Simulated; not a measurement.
# Computed properties of Ir

Ir:
```xyz
1
Lattice="0.0000 1.9055 1.9055 1.9055 0.0000 1.9055 1.9055 1.9055 0.0000" Properties=species:S:1:pos:R:3 pbc="T T T"
Ir     0.0000     0.0000     0.0000
```

Space group Fm-3m (No. 225), fcc (Cu type); conventional cell a = b = c = 3.8109 Å, α = β = γ = 90.00°.

Method: plane-wave PAW LDA. Geometry: relaxed at this level of theory. Other levels are named where they apply.

### Cell and energy

```json
{
 "volume_per_atom": "13.84 Å³",
 "density": "23.07 g/cm³"
}
```

### Electronic structure

```json
{
 "electronic_character": "metallic (no gap)",
 "Density of states at the Fermi level": "0.86 states/eV per atom (mean over ±0.08 eV)"
}
```

Measured values beside these (the calculation is for a static lattice, so differences also hold thermal and zero-point effects unless the basis says static lattice):

| quantity | measured | LDA | basis and source |
|---|---|---|---|
| a (Å) | 3.831 | 3.811 | static lattice; 0 K; static lattice: zero-point anharmonic expansion removed; as given in Daniel Mejia-Rodriguez, S. B. Trickey, Physical review. B. (2018), arXiv:1807.09216 |

The cell was relaxed with LDA under the symmetry of its start. The run is not spin-polarised. Scalar-relativistic: spin–orbit coupling is off unless named, which matters more the heavier the elements.

Potentials: the earlier of the program's two PAW sets. The files were generated under PBE; for other functionals the program regenerates the frozen cores, and for LDA and PBEsol the local potential too.
